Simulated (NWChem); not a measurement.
# TDA-PBE/6-31G(d) (density fitting, spherical functions) run of CH5N (methylamine)

Wanted: the vertical excitations of CH5N (methylamine). 

The calculation is run with NWChem 7.3.0.

1 further run of the same task is left out (set aside as unsound or not needed).

**Measured values to compare with.**

NIST CCCBDB quotes, for the gas: dipole moment 1.31 D.

The runs below are set against these values where they give the same quantity.

### 1 Starting point

CH5N has 7 atoms, charge 0, and is taken as a singlet. As SMILES, `CN`. The coordinates come from a PBE0-D4/def2-TZVP relaxation.

Bond lengths: C1–N2 1.453 Å, C1–H3 1.100 Å, C1–H4 1.092 Å, C1–H5 1.092 Å, N2–H6 1.012 Å, N2–H7 1.012 Å. Angles: C1–N2–H6 110.6°, C1–N2–H7 110.6°, N2–C1–H3 115.4°, N2–C1–H4 109.4°, N2–C1–H5 109.4°, H6–N2–H7 106.7°, H3–C1–H4 107.7°, H3–C1–H5 107.7°, H4–C1–H5 106.9°.

### 2 The excited states at TDA-PBE/6-31G(d) (density fitting, spherical functions)

Input file work.nw:

```
start work
title "CH5N"
memory total 2200 mb
geometry units angstroms noautosym nocenter noautoz
   C    -0.473800   -0.138400   -0.281500
   N     0.801600    0.390900    0.170500
   H    -0.984400   -0.806400    0.427500
   H    -0.327200   -0.690700   -1.212500
   H    -1.150500    0.689300   -0.505500
   H     1.448000   -0.360600    0.373500
   H     0.686300    0.915800    1.027900
end
basis spherical bse
   * library 6-31G*
end
basis "cd basis" spherical
   * library "dgauss a2 dft coulomb fitting"
end
dft
   xc xpbe96 cpbe96
   mult 1
   grid fine
   convergence energy 1e-08
   maxiter 100
   mulliken
   noprint "final vectors analysis"
end
tddft
   cis
   nroots 4
   notriplet
end
task tddft energy
```

The run is started by

```console
$ nwchem work.nw > work.out
```

Standard output:

```text
[...]
          Wavefunction type:  closed shell.
          No. of atoms     :     7
          No. of electrons :    18
[...]
          Charge           :     0
          Spin multiplicity:     1
[...]
          AO basis - number of functions:    38
[...]
              XC Information
              --------------
          PerdewBurkeErnzerhof Exchange Functional  1.000
            Perdew 1991 LDA Correlation Functional  1.000 local
           PerdewBurkeErnz. Correlation Functional  1.000 non-local
[...]
 d= 0,ls=0.0,diis     1    -95.6900240250 -1.38D+02  1.63D-02  2.65D-01     0.4
[...]
 d= 0,ls=0.0,diis     8    -95.7174510678 -8.26D-10  2.69D-06  1.33D-08     1.8
         Total DFT energy =      -95.717451067798
      One electron energy =     -211.855321792642
           Coulomb energy =       88.089233037340
    Exchange-Corr. energy =      -14.092243963070
 Nuclear repulsion energy =       42.140881650574
[...]
      Total Density - Mulliken Population Analysis
     ---------------------------------------------
    Atom       Charge   Shell Charges
 -----------   ------   -------------------------------------------------------
    1 C    6     6.37   2.00  0.67  2.11  0.60  0.95  0.05
    2 N    7     7.70   2.00  0.78  2.50  0.87  1.52  0.03
    3 H    1     0.86   0.53  0.34
    4 H    1     0.83   0.53  0.31
    5 H    1     0.83   0.53  0.31
    6 H    1     0.70   0.51  0.19
    7 H    1     0.70   0.51  0.19
[...]
  Root   1 singlet a              0.250076607 a.u.                6.8049 eV
[...]
     Dipole Oscillator Strength                    0.0038692616
[...]
     Total Oscillator Strength                     0.0038707979
[...]
  Root   2 singlet a              0.303558964 a.u.                8.2603 eV
[...]
  Root   3 singlet a              0.311377188 a.u.                8.4730 eV
[...]
     Dipole Oscillator Strength                    0.0253557909
[...]
     Total Oscillator Strength                     0.0253558099
[...]
  Root   4 singlet a              0.346834329 a.u.                9.4378 eV
[...]
     Dipole Oscillator Strength                    0.1695437754
[...]
     Total Oscillator Strength                     0.1695441079
[...]
```

It took 6 s on 1 thread of Intel Xeon 6975P-C (Granite Rapids), shared host; peak memory 0.11 GiB.

The roots found:

| excited state | energy (eV) | strength | label |
| --- | --- | --- | --- |
| 1 | 6.805 | 0.0039 | singlet a |
| 2 | 8.260 | 0.0307 | singlet a |
| 3 | 8.473 | 0.0254 | singlet a |
| 4 | 9.438 | 0.1695 | singlet a |

### 3 Summary of results

At TDA-PBE/6-31G* (density fitting, spherical functions):

| quantity | value |
| --- | --- |
| ground-state or mean-field energy | -95.71745 Eh |
| dipole moment (of the density that the program reports) | 1.39 D |
| lowest singlet excitation energy | 6.80 eV |

In words: The brightest of the 4 transitions from the ground state lies at 9.44 eV (131 nm, f = 0.170); the lowest, at 6.80 eV, has f = 0.004. The basis has no diffuse functions, so Rydberg states are missing or pushed up, and the true lowest state may lie lower. Mulliken charges run from -0.70 on N2 to +0.30 on H6; they depend strongly on the basis. The measured dipole moment is 1.31 D (NIST CCCBDB); the computed value is 0.08 D (6 %) too high.
